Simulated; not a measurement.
# Ionisation of Si²⁺: one atom, several choices of exchange strength α

How much does the choice of exchange strength α matter for taking an electron from Si²⁺? Both Si²⁺ ([Ne] 3s2) and Si³⁺ ([Ne] 3s1) are run for each choice.

The numbers are computed with a radial shooting solver on a logarithmic mesh, Libxc functionals (scalar-relativistic Kohn-Sham, spin-polarised, spherical densities, finite nucleus; open shells are filled with parallel spins first), except any that are marked as measured or tabulated.

### Step 1. Starting point

* element: silicon (Z = 14)
* charge: +2
* electrons: 12
* configuration: [Ne] 3s2
* ion: Si³⁺, [Ne] 3s1
* choices: α = 0.65; α = 0.667; α = 0.712; α = 0.81; α = 0.826; α = 0.959

Outer shells as boxes (Hund's rule):

Si²⁺
```
[Ne] core
3s [↑↓]
```

Si³⁺
```
[Ne] core
3s [↑ ]
```

### Step 2. α = 0.65: Si²⁺

Input:

```text
Z 14
configuration [Ne] 3s2
relativity scalar-relativistic
functional xalpha 0.65
spin polarised
nucleus finite rms 3.1224 fm
c 137.035999084
```

### Step 3. α = 0.65: Si³⁺

Settings, as their differences from step 2:

```diff
@@ -1,3 +1,3 @@
 Z 14
-configuration [Ne] 3s2
+configuration [Ne] 3s1
 relativity scalar-relativistic
```

### Step 4. α = 0.667: Si²⁺

Input:

```text
Z 14
configuration [Ne] 3s2
relativity scalar-relativistic
functional xalpha 0.667
spin polarised
nucleus finite rms 3.1224 fm
c 137.035999084
```

### Step 5. α = 0.667: Si³⁺

Settings, as their differences from step 4:

```diff
@@ -1,3 +1,3 @@
 Z 14
-configuration [Ne] 3s2
+configuration [Ne] 3s1
 relativity scalar-relativistic
```

### Step 6. α = 0.712: Si²⁺

Input:

```text
Z 14
configuration [Ne] 3s2
relativity scalar-relativistic
functional xalpha 0.712
spin polarised
nucleus finite rms 3.1224 fm
c 137.035999084
```

### Step 7. α = 0.712: Si³⁺

Settings, as their differences from step 6:

```diff
@@ -1,3 +1,3 @@
 Z 14
-configuration [Ne] 3s2
+configuration [Ne] 3s1
 relativity scalar-relativistic
```

### Step 8. α = 0.81: Si²⁺

Input:

```text
Z 14
configuration [Ne] 3s2
relativity scalar-relativistic
functional xalpha 0.81
spin polarised
nucleus finite rms 3.1224 fm
c 137.035999084
```

### Step 9. α = 0.81: Si³⁺

Settings, as their differences from step 8:

```diff
@@ -1,3 +1,3 @@
 Z 14
-configuration [Ne] 3s2
+configuration [Ne] 3s1
 relativity scalar-relativistic
```

### Step 10. α = 0.826: Si²⁺

Input:

```text
Z 14
configuration [Ne] 3s2
relativity scalar-relativistic
functional xalpha 0.826
spin polarised
nucleus finite rms 3.1224 fm
c 137.035999084
```

### Step 11. α = 0.826: Si³⁺

Settings, as their differences from step 10:

```diff
@@ -1,3 +1,3 @@
 Z 14
-configuration [Ne] 3s2
+configuration [Ne] 3s1
 relativity scalar-relativistic
```

### Step 12. α = 0.959: Si²⁺

Input:

```text
Z 14
configuration [Ne] 3s2
relativity scalar-relativistic
functional xalpha 0.959
spin polarised
nucleus finite rms 3.1224 fm
c 137.035999084
```

### Step 13. α = 0.959: Si³⁺

Settings, as their differences from step 12:

```diff
@@ -1,3 +1,3 @@
 Z 14
-configuration [Ne] 3s2
+configuration [Ne] 3s1
 relativity scalar-relativistic
```

Q: Predict the outcome of this session. Wanted: for each run, exchange strength α; E(Si²⁺); Δ-SCF; −ε(HOMO); <r> HOMO; error.

As calculated:

```
exchange strength α  E(Si²⁺) (hartree)  Δ-SCF (eV)  −ε(HOMO) (eV)  <r> HOMO (bohr)  error (eV)
           α = 0.65         -286.52230      31.802         27.175            1.967       -1.69
          α = 0.667         -286.98345      31.982         27.378            1.962       -1.51
          α = 0.712         -288.20690      32.462         27.921            1.947       -1.03
           α = 0.81         -290.88522      33.520         29.120            1.916       +0.03
          α = 0.826         -291.32431      33.695         29.318            1.911       +0.20
          α = 0.959         -294.99389      35.161         30.989            1.872       +1.67
```

**Reading.** The NIST Atomic Spectra Database lists 33.493 eV (measured). Nearest is α = 0.81 (+0.03 eV off), farthest α = 0.65 (-1.69 eV). The ionisation energies span 3.36 eV, the total energies of Si²⁺ 231 eV: most of the change in the total cancels in the difference. α = 2/3 is LDA exchange; there is no correlation term. The tabulated value is met near α = 0.81.

**Sources of the measured values.**

NIST Atomic Spectra Database reports: ionisation energy of Si²⁺ 33.493 eV.

Run times: 12 timed runs behind this needed 0.1 s of wall time each, on one thread (processor not recorded).
